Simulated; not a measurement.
According to PBE+D3(BJ) in a plane-wave PAW code, CaI2 in the CdI2 type structure (P-3m1) relaxes to a = 4.433 Å, c = 6.923 Å. Ca has 6 nearest neighbours from 3.12 Å (octahedral); I has 3 nearest neighbours from 3.12 Å (trigonal pyramidal). Its formation energy from the elements is -1.65 eV/atom, with no fitted shifts.

The Kohn–Sham gap is 3.42 eV (indirect). The valence maximum lies at Γ and the conduction minimum at M (3 equivalent valleys). HSE06 on the same cell gives 4.49 eV. Gap from PBE+D3(BJ) with spin–orbit coupling: 3.12 eV. The electron mass is 0.33, 1.3, 3.1 mₑ (principal values). The hole mass is 0.29, 1.7, 1.7 mₑ (principal values).

An equation-of-state fit gives a bulk modulus of 12.9 GPa. The relaxed-ion elastic constants in GPa are C11 = 31.4, C12 = 8.4, C13 = 7.3, C14 = -2.7, C33 = 18.9, C44 = 5.9. The elastic constants imply a Debye temperature near 134 K. Perturbation theory gives ε∞ = 3.98 (xx = yy), 3.71 (zz). Letting the ions move raises it to ε0 = 6.89 (xx = yy), 4.43 (zz). Born charges are Ca +2.16, I -1.08 e. The phonon dispersion is stable (no imaginary branch). Without the LO–TO term the highest mode at Γ lies at 208 cm^-1. Bader charges are Ca +1.46, I -0.73 e.

Measured, for comparison: ΔH_f (eV/atom) -1.85 [room temperature; 298 K; as given in Amanda Wang, Ryan Kingsbury, Matthew McDermott et al., Scientific Reports (2021), doi:10.1038/s41598-021-94550-5] against -1.65. The calculation is for a static lattice.

The first step of the workflow began from a Materials Project structure, measured or hypothetical; the Crystallography Open Database files this formula in space group No. 164, but the cells were not matched. Whether it is the stable phase at ambient conditions was not checked. The cell was relaxed with PBE+D3(BJ) under the symmetry of its start. The references are the lowest solids computed at this level, not always the standard phases. Scalar-relativistic: spin–orbit coupling is off unless named, which matters more the heavier the elements.

Potentials: the later of the program's two PAW sets.
